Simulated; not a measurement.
# C2H4N2O2: a spread of methods and bases

Aim: run C2H4N2O2 under a spread of inputs, and see what each costs and gives.

The runs use an electronic-structure code, Gaussian basis; the settings change from run to run.

## 1. The geometry

An earlier PBE0-D4 in a triple-zeta def2 set relaxation fixed the geometry.

SMILES `NC1(O)N=C1O`, 10 atoms, charge 0, spin multiplicity 1.

Atoms are counted from 1 here; the program's logs count them from 0.

Bond lengths: N1–C2 1.402 Å, N1–H7 1.009 Å, N1–H8 1.012 Å, C2–O3 1.376 Å, C2–N4 1.532 Å, C2–C5 1.421 Å, O3–H9 0.961 Å, N4–C5 1.262 Å, C5–O6 1.319 Å, O6–H10 0.970 Å. Angles: C2–N1–H7 112.0°, C2–N1–H8 110.7°, H7–N1–H8 110.6°, N1–C2–O3 108.5°, N1–C2–N4 122.4°, N1–C2–C5 124.1°, O3–C2–N4 116.9°, O3–C2–C5 123.4°, N4–C2–C5 50.4°, C2–O3–H9 107.7°, C2–N4–C5 60.2°, C2–C5–N4 69.3°, C2–C5–O6 151.6°, N4–C5–O6 139.1°, C5–O6–H10 108.2°.

## 2. wB97M-V/6-31G*

Contents of in.yaml:

```yaml
crystal:
  periodic: [false, false, false]
  atoms:
    - {symbol: N, position_ang: [0.138935, -1.433661, 0.753798]}
    - {symbol: C, position_ang: [0.366916, -0.280086, -0.009072]}
    - {symbol: O, position_ang: [1.707658, -0.215312, -0.310949]}
    - {symbol: N, position_ang: [-0.611154, 0.196122, -1.087683]}
    - {symbol: C, position_ang: [-0.492135, 0.852234, -0.015785]}
    - {symbol: O, position_ang: [-0.987165, 1.935890, 0.549837]}
    - {symbol: H, position_ang: [-0.845528, -1.626833, 0.861073]}
    - {symbol: H, position_ang: [0.616600, -2.228926, 0.350157]}
    - {symbol: H, position_ang: [1.816321, 0.418242, -1.025847]}
    - {symbol: H, position_ang: [-1.627248, 2.331033, -0.062628]}
basis:
  gaussian: {orbitals: "6-31G*"}
hamiltonian: {xc: {name: wB97M-V}}
output: {forces: true}
```

Command:

```sh
$ dft run in.yaml --threads 4 --pin off --events-out ev --progress --plain --max-ram 10444MiB
```

The program printed (excerpt; [...] marks lines left out):

```text
Functional definition: wB97M-V
  name "wB97M-V"
  cite "Mardirossian & Head-Gordon, J. Chem. Phys. 144, 214110 (2016) doi:10.1063/1.4952647"
  cite "Becke, J. Chem. Phys. 107, 8554 (1997) doi:10.1063/1.475007"
  cite "Vydrov & Van Voorhis, J. Chem. Phys. 133, 244103 (2010) doi:10.1063/1.3521275"
  # Of w^i u^j: cxij and so on, Table III.
[...]
  gx(w, u) = 1 - cx + cx01*u + cx10*w
  gss(w, u) = css00 + css04*u^4 + css10*w + css20*w^2 + css43*w^4*u^3
  gos(w, u) = cos00 + cos10*w + (cos20 + cos21*u)*w^2 + (cos60 + cos61*u)*w^6
[...]
      + integral(e_c_pw_mod_opposite_spin*gos(b97_w_opposite, b97_u_opposite)) + vv10(b, c)
943 factors; integrals over basis functions are off by at most 1.2e-3 eV
232 factors; integrals over basis functions are off by at most 4.5e-6 eV
[...]
mean field -9207.80338255 eV, -338.3805330355 hartree, gradient 2.7e-5 eV, S^2 0.000000; 0 other end points of the search recorded, 0 dependent functions left out
[...]
reference -9207.80340804 eV, -338.3805339722 hartree; 23, 23 occupied and 75, 75 virtual orbitals, 943 factors
Total energy: -9207.80340804 eV, -338.3805339722 hartree
Atom 0 at     0.138935    -1.433661     0.753798 Å, force     0.115812    -0.123391     0.397111 eV/Å
Atom 1 at     0.366916    -0.280086    -0.009072 Å, force    -0.022799     0.042972    -0.160133 eV/Å
Atom 2 at     1.707658    -0.215312    -0.310949 Å, force     0.369992    -0.276758     0.251238 eV/Å
Atom 3 at    -0.611154     0.196122    -1.087683 Å, force    -0.171290    -0.179636    -0.554106 eV/Å
Atom 4 at    -0.492135     0.852234    -0.015785 Å, force     0.098878     0.005067     0.242012 eV/Å
Atom 5 at    -0.987165     1.935890     0.549837 Å, force    -0.051639     0.406491     0.455227 eV/Å
Atom 6 at    -0.845528    -1.626833     0.861073 Å, force    -0.188919    -0.046431    -0.030638 eV/Å
Atom 7 at     0.616600    -2.228926     0.350157 Å, force     0.047101    -0.125391    -0.115375 eV/Å
Atom 8 at     1.816321     0.418242    -1.025847 Å, force    -0.021157     0.227709    -0.268551 eV/Å
Atom 9 at    -1.627248     2.331033    -0.062628 Å, force    -0.175980     0.069369    -0.216785 eV/Å
Dipole moment:    -0.298665     0.193893    -0.175400 e Å
```

Run time: 1.6 s. Hardware: 4 threads of AMD EPYC 9B45, shared host; peak memory 0.29 GiB.

Largest force 0.612 eV/Å, dipole 1.91 D.

## 3. PBE/def2-SVPD

Set apart from the defaults: charge +1, multiplicity 2, atoms shaken by 0.15 Å, D3(BJ) dispersion.

Contents of in.yaml:

```yaml
crystal:
  periodic: [false, false, false]
  atoms:
    - {symbol: N, position_ang: [0.380898, -1.225586, 0.627440]}
    - {symbol: C, position_ang: [0.075013, -0.352465, 0.150320]}
    - {symbol: O, position_ang: [1.790533, -0.190057, -0.394776]}
    - {symbol: N, position_ang: [-0.660418, 0.020646, -1.047854]}
    - {symbol: C, position_ang: [-0.521208, 0.881997, -0.054977]}
    - {symbol: O, position_ang: [-0.890641, 1.683282, 0.350827]}
    - {symbol: H, position_ang: [-0.742263, -1.870136, 0.886069]}
    - {symbol: H, position_ang: [0.745559, -2.278882, 0.503673]}
    - {symbol: H, position_ang: [1.681339, 0.702878, -1.335325]}
    - {symbol: H, position_ang: [-1.521439, 2.077645, -0.085856]}
basis:
  gaussian: {orbitals: def2-SVPD}
total_charge: 1
magnetization: {spin_polarized: true, initial_magnetization: 1}
hamiltonian: {xc: {name: PBE}, dispersion: d3bj}
```

Launched as before.

The program printed:

```text
Functional definition: PBE
  name "PBE"
  cite "Perdew, Burke & Ernzerhof, Phys. Rev. Lett. 77, 3865 (1996) doi:10.1103/PhysRevLett.77.3865"
  parent pbe
  parameter kappa = 0.804
  parameter beta = 0.06672455060314922
  exchange = pbe_x(kappa = kappa, mu = beta*pi^2/3)
  correlation = pbe_c(beta = beta)
1314 factors; their error is unknown
mean field evaluation 1: about -9139.9841 eV, gradient 8.5e1 eV
mean field evaluation 2: about -8900.8152 eV, gradient 1.8e2 eV
mean field evaluation 4: about -9168.6644 eV, gradient 1.7e1 eV
mean field evaluation 8: about -9166.8280 eV, gradient 2.5e1 eV
mean field evaluation 16: about -9170.1349 eV, gradient 2.1e-3 eV
mean field evaluation 32: about -9169.7420 eV, gradient 4.8e0 eV
mean field -9170.13491040 eV, -336.9962422165 hartree, gradient 7.3e-6 eV, S^2 0.753554; 4 other end points of the search recorded, 0 dependent functions left out
reference -9170.13496205 eV, -336.9962441147 hartree; 23, 22 occupied and 135, 136 virtual orbitals, 1314 factors
Total energy: -9170.34130480 eV, -337.0038270709 hartree
```

It took 3.5 s on 4 threads of AMD EPYC 9B45, shared host; peak memory 0.43 GiB.

⟨S²⟩ 0.754.

## 4. CCSD/def2-SVPD

This run has atoms shaken by 0.08 Å, the search for lower states set to full.

Contents of in.yaml:

```yaml
crystal:
  periodic: [false, false, false]
  atoms:
    - {symbol: N, position_ang: [0.160363, -1.481502, 0.692910]}
    - {symbol: C, position_ang: [0.405203, -0.305173, -0.103149]}
    - {symbol: O, position_ang: [1.725569, -0.363832, -0.301539]}
    - {symbol: N, position_ang: [-0.775200, 0.215522, -1.139454]}
    - {symbol: C, position_ang: [-0.404196, 0.777246, -0.019809]}
    - {symbol: O, position_ang: [-0.977535, 1.961903, 0.525986]}
    - {symbol: H, position_ang: [-0.716725, -1.592854, 0.909235]}
    - {symbol: H, position_ang: [0.640048, -2.334829, 0.318449]}
    - {symbol: H, position_ang: [1.792749, 0.362986, -1.222765]}
    - {symbol: H, position_ang: [-1.665741, 2.402274, -0.107759]}
basis:
  gaussian: {orbitals: def2-SVPD}
hamiltonian: {xc: {name: HF}}
correlation: {method: ccsd}
scf: {lower_state_search: full}
```

Same command.

The program printed (excerpt; [...] marks lines left out):

```text
Functional definition: HF
  name "HF"
  cite "Fock, Z. Phys. 61, 126 (1930) doi:10.1007/BF01340294"
  parent pbe
[...]
1551 factors; integrals over basis functions are off by at most 1.2e-3 eV
[...]
mean field -9150.52154741 eV, -336.2754644211 hartree, gradient 3.2e-6 eV, S^2 0.000000; 0 other end points of the search recorded, 0 dependent functions left out; unrestricted orbitals would lower it
6 core orbitals not correlated: weight in the atoms' cores, before any rotation towards them, 1.000 or more for the frozen orbitals, at most 0.000 for the correlated occupied ones
reference -9150.52154741 eV, -336.2754644211 hartree; 17, 17 occupied and 135, 135 virtual orbitals, 1551 factors
second order -28.18511699 eV of doubles, -0.00000000 eV of singles
cycle   1  -27.51012246 eV  change    6.7e-1 eV  update   1.5e-1
[...]
cycle  10  -28.56043252 eV  change   -2.1e-5 eV  update   2.9e-5
Total energy: -9179.08197994 eV, -337.3250409574 hartree
```

It took 4.7 s on 4 threads of AMD EPYC 9B45, shared host; peak memory 1.6 GiB.

T1 0.016.

## 5. wB97X/aug-cc-pVTZ

Options: atoms shaken by 0.15 Å.

Contents of in.yaml:

```yaml
crystal:
  periodic: [false, false, false]
  atoms:
    - {symbol: N, position_ang: [0.461632, -1.673435, 0.649573]}
    - {symbol: C, position_ang: [0.655581, -0.315516, -0.042979]}
    - {symbol: O, position_ang: [1.759801, -0.321386, -0.529044]}
    - {symbol: N, position_ang: [-0.507386, 0.387605, -1.326924]}
    - {symbol: C, position_ang: [-0.663781, 0.645042, 0.227238]}
    - {symbol: O, position_ang: [-1.156487, 1.976561, 0.454956]}
    - {symbol: H, position_ang: [-1.095356, -1.390186, 0.841238]}
    - {symbol: H, position_ang: [0.483172, -2.180505, 0.449666]}
    - {symbol: H, position_ang: [1.876810, 0.386377, -1.042620]}
    - {symbol: H, position_ang: [-1.632340, 2.258637, -0.124925]}
basis:
  gaussian: {orbitals: aug-cc-pVTZ}
hamiltonian: {xc: {name: wB97X}}
output: {forces: true}
```

The command is unchanged.

The program printed (excerpt; [...] marks lines left out):

```text
Functional definition: wB97X
  name "wB97X"
  cite "Chai & Head-Gordon, J. Chem. Phys. 128, 084106 (2008) doi:10.1063/1.2834918"
  cite "Becke, J. Chem. Phys. 107, 8554 (1997) doi:10.1063/1.475007"
[...]
  # The coefficients of nought are those of the uniform gas.
[...]
      + exact_x_lr(omega)
[...]
      + integral(e_c_pw_opposite_spin*poly(b97_u_opposite, 1, cos1, cos2, cos3, cos4))
1498 factors; their error is unknown
488 factors; integrals over basis functions are off by at most 2.1e-5 eV
[...]
mean field -9186.30649645 eV, -337.5905370423 hartree, gradient 5.5e-5 eV, S^2 0.000000; 0 other end points of the search recorded, 0 dependent functions left out
[...]
reference -9186.30644644 eV, -337.5905352045 hartree; 23, 23 occupied and 345, 345 virtual orbitals, 1498 factors
Total energy: -9186.30644644 eV, -337.5905352045 hartree
Atom 0 at     0.461632    -1.673435     0.649573 Å, force   -11.864016   120.191424    47.022843 eV/Å
Atom 1 at     0.655581    -0.315516    -0.042979 Å, force   -10.668277    -4.376666     1.649938 eV/Å
Atom 2 at     1.759801    -0.321386    -0.529044 Å, force     6.311028    -2.297695     1.001327 eV/Å
Atom 3 at    -0.507386     0.387605    -1.326924 Å, force     0.506967    -1.178720     9.661219 eV/Å
Atom 4 at    -0.663781     0.645042     0.227238 Å, force     1.526433     2.221227    -9.440004 eV/Å
Atom 5 at    -1.156487     1.976561     0.454956 Å, force    10.318582    -7.727495    12.883224 eV/Å
Atom 6 at    -1.095356    -1.390186     0.841238 Å, force     5.284969    -1.221745    -0.367106 eV/Å
Atom 7 at     0.483172    -2.180505     0.449666 Å, force     5.964970  -114.505254   -47.483513 eV/Å
Atom 8 at     1.876810     0.386377    -1.042620 Å, force     1.177192     4.392804    -3.445579 eV/Å
Atom 9 at    -1.632340     2.258637    -0.124925 Å, force    -8.557848     4.502121   -11.482347 eV/Å
Dipole moment:     0.175880     0.043229    -0.147901 e Å
```

Wall time 6.5 s (4 threads of AMD EPYC 9B45, shared host); peak memory 1.9 GiB.

Largest force 129.607 eV/Å, dipole 1.12 D.

## 6. PBE0/def2-TZVPD

This run has charge +1, multiplicity 2, atoms shaken by 0.08 Å, D4 dispersion, relativity set to scalar.

Contents of in.yaml:

```yaml
crystal:
  periodic: [false, false, false]
  atoms:
    - {symbol: N, position_ang: [0.238290, -1.436315, 0.612563]}
    - {symbol: C, position_ang: [0.351728, -0.275703, 0.036348]}
    - {symbol: O, position_ang: [1.757443, -0.254001, -0.250357]}
    - {symbol: N, position_ang: [-0.738443, 0.169612, -1.117720]}
    - {symbol: C, position_ang: [-0.389621, 0.918619, -0.021372]}
    - {symbol: O, position_ang: [-1.052033, 2.008378, 0.692021]}
    - {symbol: H, position_ang: [-0.882698, -1.615205, 0.801437]}
    - {symbol: H, position_ang: [0.629489, -2.191925, 0.363637]}
    - {symbol: H, position_ang: [1.865197, 0.321499, -1.098845]}
    - {symbol: H, position_ang: [-1.616114, 2.371385, 0.103209]}
basis:
  gaussian: {orbitals: def2-TZVPD}
total_charge: 1
magnetization: {spin_polarized: true, initial_magnetization: 1}
hamiltonian: {xc: {name: PBE0}, dispersion: d4, pseudopotentials: {relativity: scalar}}
output: {forces: true}
```

The command is unchanged.

The program printed (excerpt; [...] marks lines left out):

```text
Functional definition: PBE0
  name "PBE0"
  cite "Adamo & Barone, J. Chem. Phys. 110, 6158 (1999) doi:10.1063/1.478522"
  cite "Perdew, Burke & Ernzerhof, Phys. Rev. Lett. 77, 3865 (1996) doi:10.1103/PhysRevLett.77.3865"
  parent pbe
[...]
1278 factors; their error is unknown
[...]
mean field -9198.33858384 eV, -338.0327080981 hartree, gradient 1.5e-5 eV, S^2 0.765203; 2 other end points of the search recorded, 0 dependent functions left out
[...]
reference -9198.33862324 eV, -338.0327095462 hartree; 23, 22 occupied and 241, 242 virtual orbitals, 1278 factors
Total energy: -9198.47543429 eV, -338.0377372596 hartree
Relativity: scalar
Atom 0 at     0.238290    -1.436315     0.612563 Å, force   -11.852883     5.366705     3.992607 eV/Å
Atom 1 at     0.351728    -0.275703     0.036348 Å, force     7.311927    -1.074779    -0.902786 eV/Å
Atom 2 at     1.757443    -0.254001    -0.250357 Å, force    -2.018737     2.668611    -2.555701 eV/Å
Atom 3 at    -0.738443     0.169612    -1.117720 Å, force     1.815976     3.536802     4.522334 eV/Å
Atom 4 at    -0.389621     0.918619    -0.021372 Å, force    -7.130868     1.347334    -2.623453 eV/Å
Atom 5 at    -1.052033     2.008378     0.692021 Å, force     6.569747    -5.875588     1.361719 eV/Å
Atom 6 at    -0.882698    -1.615205     0.801437 Å, force     3.686187     0.122941     0.107811 eV/Å
Atom 7 at     0.629489    -2.191925     0.363637 Å, force     4.755863    -6.895198    -2.462387 eV/Å
Atom 8 at     1.865197     0.321499    -1.098845 Å, force     0.147038    -1.302516     2.093472 eV/Å
Atom 9 at    -1.616114     2.371385     0.103209 Å, force    -3.284250     2.105687    -3.533615 eV/Å
Dipole moment:    -0.327871    -0.282767    -0.103740 e Å
```

Wall time 4.1 s (4 threads of AMD EPYC 9B45, shared host); peak memory 0.89 GiB.

Largest force 13.610 eV/Å, ⟨S²⟩ 0.765.

## 7. r2SCAN0/def2-TZVPP

Options: multiplicity 3, restricted open-shell orbitals, coordinates scaled by 0.96.

Contents of in.yaml:

```yaml
crystal:
  periodic: [false, false, false]
  atoms:
    - {symbol: N, position_ang: [0.133378, -1.376315, 0.723646]}
    - {symbol: C, position_ang: [0.352240, -0.268883, -0.008709]}
    - {symbol: O, position_ang: [1.639352, -0.206700, -0.298511]}
    - {symbol: N, position_ang: [-0.586708, 0.188277, -1.044175]}
    - {symbol: C, position_ang: [-0.472450, 0.818144, -0.015154]}
    - {symbol: O, position_ang: [-0.947678, 1.858454, 0.527844]}
    - {symbol: H, position_ang: [-0.811707, -1.561759, 0.826630]}
    - {symbol: H, position_ang: [0.591936, -2.139769, 0.336151]}
    - {symbol: H, position_ang: [1.743668, 0.401512, -0.984813]}
    - {symbol: H, position_ang: [-1.562158, 2.237791, -0.060123]}
basis:
  gaussian: {orbitals: def2-TZVPP}
magnetization: {spin_polarized: false, initial_magnetization: 2}
hamiltonian: {xc: {name: r2SCAN0}}
output: {forces: true}
```

Launched as before.

The program printed (excerpt; [...] marks lines left out):

```text
Functional definition: r2SCAN0
  name "r2SCAN0"
  cite "Bursch, Neugebauer, Ehlert & Grimme, J. Chem. Phys. 156, 134105 (2022) doi:10.1063/5.0086040"
  cite "Furness, Kaplan, Ning, Perdew & Sun, J. Phys. Chem. Lett. 11, 8208 (2020) doi:10.1021/acs.jpclett.0c02405"
  cite "Furness, Kaplan, Ning, Perdew & Sun, J. Phys. Chem. Lett. 11, 9248 (2020) doi:10.1021/acs.jpclett.0c03077"
  parent r2scan
[...]
1208 factors; their error is unknown
[...]
mean field -9203.20188931 eV, -338.2114312780 hartree, gradient 1.5e-5 eV, S^2 2.000000; 5 other end points of the search recorded, 0 dependent functions left out
[...]
reference -9203.20189802 eV, -338.2114315978 hartree; 24, 22 occupied and 218, 220 virtual orbitals, 1208 factors
Total energy: -9203.20189802 eV, -338.2114315978 hartree
Atom 0 at     0.133378    -1.376315     0.723646 Å, force     0.193348     0.305955     0.510788 eV/Å
Atom 1 at     0.352240    -0.268883    -0.008709 Å, force     2.132416    -2.710331     0.789503 eV/Å
Atom 2 at     1.639352    -0.206700    -0.298511 Å, force     1.840912    -1.192440     0.990020 eV/Å
Atom 3 at    -0.586708     0.188277    -1.044175 Å, force    -1.569427    -5.118334    -8.705859 eV/Å
Atom 4 at    -0.472450     0.818144    -0.015154 Å, force    -0.526175     4.831250     4.719858 eV/Å
Atom 5 at    -0.947678     1.858454     0.527844 Å, force    -0.837503     3.737070     3.742502 eV/Å
Atom 6 at    -0.811707    -1.561759     0.826630 Å, force    -1.827647    -0.228072     0.404683 eV/Å
Atom 7 at     0.591936    -2.139769     0.336151 Å, force     1.205718    -1.686733    -0.239534 eV/Å
Atom 8 at     1.743668     0.401512    -0.984813 Å, force     0.263455     1.404542    -1.458467 eV/Å
Atom 9 at    -1.562158     2.237791    -0.060123 Å, force    -0.875096     0.657094    -0.753493 eV/Å
Dipole moment:    -0.079104    -0.126399    -0.096760 e Å
```

Run time: 6 s. Hardware: 4 threads of AMD EPYC 9B45, shared host; peak memory 0.91 GiB.

Largest force 10.220 eV/Å, dipole 0.85 D.

## 8. HSE06/def2-TZVP

This run has a grid of angular degree 23, relativity set to scalar.

Contents of in.yaml:

```yaml
crystal:
  periodic: [false, false, false]
  atoms:
    - {symbol: N, position_ang: [0.138935, -1.433661, 0.753798]}
    - {symbol: C, position_ang: [0.366916, -0.280086, -0.009072]}
    - {symbol: O, position_ang: [1.707658, -0.215312, -0.310949]}
    - {symbol: N, position_ang: [-0.611154, 0.196122, -1.087683]}
    - {symbol: C, position_ang: [-0.492135, 0.852234, -0.015785]}
    - {symbol: O, position_ang: [-0.987165, 1.935890, 0.549837]}
    - {symbol: H, position_ang: [-0.845528, -1.626833, 0.861073]}
    - {symbol: H, position_ang: [0.616600, -2.228926, 0.350157]}
    - {symbol: H, position_ang: [1.816321, 0.418242, -1.025847]}
    - {symbol: H, position_ang: [-1.627248, 2.331033, -0.062628]}
basis:
  gaussian: {orbitals: def2-TZVP, final_grid: {core_spheres: 8, valence_spheres: 7, degree: 23}}
hamiltonian: {xc: {name: HSE06}, pseudopotentials: {relativity: scalar}}
output: {forces: true}
```

Same command.

The program printed (excerpt; [...] marks lines left out):

```text
Functional definition: HSE06
  name "HSE06"
  cite "Heyd, Scuseria & Ernzerhof, J. Chem. Phys. 118, 8207 (2003) doi:10.1063/1.1564060"
  cite "Krukau, Vydrov, Izmaylov & Scuseria, J. Chem. Phys. 125, 224106 (2006) doi:10.1063/1.2404663"
  cite "Heyd & Scuseria, J. Chem. Phys. 120, 7274 (2004) doi:10.1063/1.1668634"
  cite "Ernzerhof & Perdew, J. Chem. Phys. 109, 3313 (1998) doi:10.1063/1.476928"
  cite "Perdew, Burke & Ernzerhof, Phys. Rev. Lett. 77, 3865 (1996) doi:10.1103/PhysRevLett.77.3865"
  parent pbe
[...]
  # The whole range is PBE's own exchange, as in plane waves. The composition of these papers is wPBEh.
[...]
1148 factors; their error is unknown
92 factors; integrals over basis functions are off by at most 2.7e-7 eV
[...]
Relativity: scalar
Atom 0 at     0.138935    -1.433661     0.753798 Å, force     0.013348     0.004556     0.023344 eV/Å
Atom 1 at     0.366916    -0.280086    -0.009072 Å, force     0.011613    -0.011329     0.009230 eV/Å
Atom 2 at     1.707658    -0.215312    -0.310949 Å, force     0.015732    -0.019427     0.010669 eV/Å
Atom 3 at    -0.611154     0.196122    -1.087683 Å, force    -0.020025    -0.000488    -0.037935 eV/Å
Atom 4 at    -0.492135     0.852234    -0.015785 Å, force    -0.004652     0.012633     0.007755 eV/Å
Atom 5 at    -0.987165     1.935890     0.549837 Å, force     0.004411     0.016654     0.025196 eV/Å
Atom 6 at    -0.845528    -1.626833     0.861073 Å, force    -0.009231    -0.007318    -0.004142 eV/Å
Atom 7 at     0.616600    -2.228926     0.350157 Å, force     0.003858    -0.005025    -0.011523 eV/Å
Atom 8 at     1.816321     0.418242    -1.025847 Å, force    -0.004710     0.007849    -0.007051 eV/Å
Atom 9 at    -1.627248     2.331033    -0.062628 Å, force    -0.010344     0.001895    -0.015543 eV/Å
Dipole moment:    -0.278230     0.184564    -0.130309 e Å
```

Wall time 1.1 s (4 threads of AMD EPYC 9B45, shared host); peak memory 0.52 GiB.

Largest force 0.043 eV/Å, dipole 1.72 D.

(Continued in part 2 of 2.)
